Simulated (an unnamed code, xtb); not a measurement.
# Group exchange: C4H10 + H2S2 → C3H8S + CH4S

Species: C4H10 (isobutane) `CC(C)C`, singlet; H2S2 `SS`, singlet; C3H8S (2-propanethiol) `CC(C)S`, singlet; CH4S (methanethiol) `CS`, singlet. The partners trade CH3 for SH: C–CH3 and S–SH bonds give way to C–SH and S–CH3.

Shapes, held fixed at every level: PBE0-D4/def2-TZVP. Flexible molecules stand in one conformer, not always the lowest. Programs: unnamed code, xtb 6.7.1, xtb 6.7.1 later snapshot. The zero-point and thermal change to 298 K, harmonic and unscaled (PBE0-D4/def2-TZVP), is -1.3 kJ/mol.

**What was measured.** Tabulated heats of formation (Active Thermochemical Tables, CRC Handbook of Chemistry and Physics): C4H10 -135.4 (ATcT); H2S2 +15.5 (CRC); C3H8S -76.2 (CRC); CH4S -22.9 (CRC) kJ/mol, which give ΔH(298 K) = +20.8 kJ/mol.

```
               level                    kind  ΔH (kJ/mol)  computed − measured
            GFN2-xTB          semi-empirical        +58.3                +37.6
         HF/def2-SVP            Hartree–Fock        +12.0                 -8.8
       HF/def2-TZVPP            Hartree–Fock        +16.3                 -4.5
r2SCAN-D4/def2-TZVPP                meta-GGA        +18.9                 -1.9
  PBE0-D4/def2-TZVPP           global hybrid        +18.9                 -1.8
  wB97M-V/def2-TZVPP  range-separated hybrid        +17.7                 -3.1
      MP2/def2-TZVPP     perturbation theory        +11.5                 -9.2
CCSD(T)/CBS estimate   coupled cluster or CI        +15.9                 -4.8
```

Nearest: PBE0-D4/def2-TZVPP (-1.8); farthest: GFN2-xTB (+37.6). 7 of 8 levels lie within 10 kJ/mol. The CBS estimate extrapolates MP2 from def2-TZVPP and def2-QZVPP and adds CCSD(T) − MP2 in the triple-zeta set, cores frozen.

Timing: PBE0-D4/def2-TZVP vibrational analysis in the unnamed code (4 runs, 4 to 14 atoms), 7.5 to 93 s each on 2 to 4 threads. Some hosts were shared with other jobs. The unnamed code was a development build.
